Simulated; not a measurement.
# BCl2 (doublet): trial inputs and their diagnosis at distance B1–Cl2 = 3.219 Å

1 input is run for BCl2 (doublet) as typed; the log has to tell whether the result can be used and what must change.

Method: the settings change from run to run; program: unnamed code, Gaussian basis.

### Step 1. The system

The geometry derives from a PBE0/def2-TZVP stationary point (not a proven minimum). One bond is set to the value named and the two fragments are kept rigid.

3 atoms, charge 0, spin multiplicity 2.

Atoms are counted from 1 here; the program's logs count them from 0.

Bond lengths: B1–Cl3 1.720 Å.

### Step 2. Attempt 1

File in.yaml:

```yaml
crystal:
  periodic: [false, false, false]
  atoms:
    - {symbol: B, position_ang: [0.000000, -0.982207, 0.578003]}
    - {symbol: Cl, position_ang: [0.000000, 0.493316, -2.282905]}
    - {symbol: Cl, position_ang: [0.000000, -0.193803, 2.106649]}
basis:
  gaussian: {orbitals: STO-3G}
magnetization: {spin_polarized: false, initial_magnetization: 1}
correlation: {active_space: {ras: {orbitals: [19, 1, 3], electrons: 36, max_holes: 2, max_particles: 2}, fixed_orbitals: true}}
```

On the command line:

```console
$ dft run in.yaml --threads 1 --pin off --events-out ev --progress --plain --max-ram 2393MiB
```

Output:

```text
Functional definition: HF
  name "HF"
  cite "Fock, Z. Phys. 61, 126 (1930) doi:10.1007/BF01340294"
  parent pbe
  exchange = exact_x
  correlation = 0
249 factors; integrals over basis functions are off by at most 3.4e-5 eV
mean field evaluation 1: about -25392.3252 eV, gradient 1.7e1 eV
mean field evaluation 2: about -25392.3405 eV, gradient 1.7e1 eV
mean field evaluation 4: about -25397.9963 eV, gradient 1.2e1 eV
mean field evaluation 8: about -25398.8787 eV, gradient 1.5e-1 eV
mean field evaluation 16: about -25398.9632 eV, gradient 2.3e-2 eV
mean field evaluation 32: about -25398.8794 eV, gradient 2.0e-1 eV
mean field evaluation 64: about -25398.9592 eV, gradient 4.5e-1 eV
mean field evaluation 96: about -25398.8635 eV, gradient 7.9e-2 eV
mean field -25398.96215754 eV, -933.3946432546 hartree, gradient 1.5e-6 eV, S^2 0.750000; 14 other end points of the search recorded, 0 dependent functions left out
reference -25398.96215754 eV, -933.3946432546 hartree; 20, 19 occupied and 3, 4 virtual orbitals, 249 factors
Error: 36 electrons in 23 orbitals form no window around the highest filled level of the reference
```

Run time: 0.57 s. Hardware: 1 thread of Arm Neoverse V1, shared host.

Diagnosis: The run stopped with an error. The electron count of the restricted space is wrong. To mend it, count the correlated electrons again.

### Step 3. How the runs ended

| attempt | level | ended | cause | time |
| --- | --- | --- | --- | --- |
| 1 | CISD/STO-3G | stopped by an error | the electron count of the restricted space is wrong | 0.57 s |

1 stopped by an error.
